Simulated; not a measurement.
CeN (rock salt): measured values beside static-lattice DFT from the program (plane waves, PAW), each functional on its own relaxed cell.

Basis and source of the measured values:
- B₀: room temperature; sources disagree; as given in Morten B. Nielsen, Davide Ceresoli, Jens-Erik Jørgensen et al., Journal of Applied Physics (2017), arXiv:1701.04237
- ΔH_f: room temperature; 298 K; as given in Amanda Wang, Ryan Kingsbury, Matthew McDermott et al., Scientific Reports (2021), doi:10.1038/s41598-021-94550-5

```
quantity        measured    PBE  r²SCAN
--------------  --------  -----  ------
B₀ (GPa)             135    152       –
ΔH_f (eV/atom)     -1.69  -1.45   -1.69
```

Where the basis is not the static lattice, differences also hold thermal and zero-point effects, which the calculations leave out.

Caveat: open 4f shells can settle in a state that is not the lowest. Spin orders computed, not proven ground states: CeN, rock salt with r²SCAN ferromagnetic. Standing as an ambient phase not checked: CeN, rock salt. Began spin-polarised and lost the moments: CeN, rock salt with PBE. All cells were relaxed under the symmetry of their starts (and spin orders); stability against distortions was not tested throughout. No Hubbard U is applied. Scalar-relativistic: spin–orbit coupling is off unless named, which matters more the heavier the elements.

Potentials: the later of the program's two PAW sets.

The program is a plane-wave DFT code.

Formation energies count from solid N₂ and fcc Ce without magnetic moments, computed at the same level, not from N₂ gas. With r²SCAN, CeN thus carries a moment while its Ce reference has none. A lower magnetic state of Ce would make ΔH_f less negative, so the match with the measured value may be partly chance.
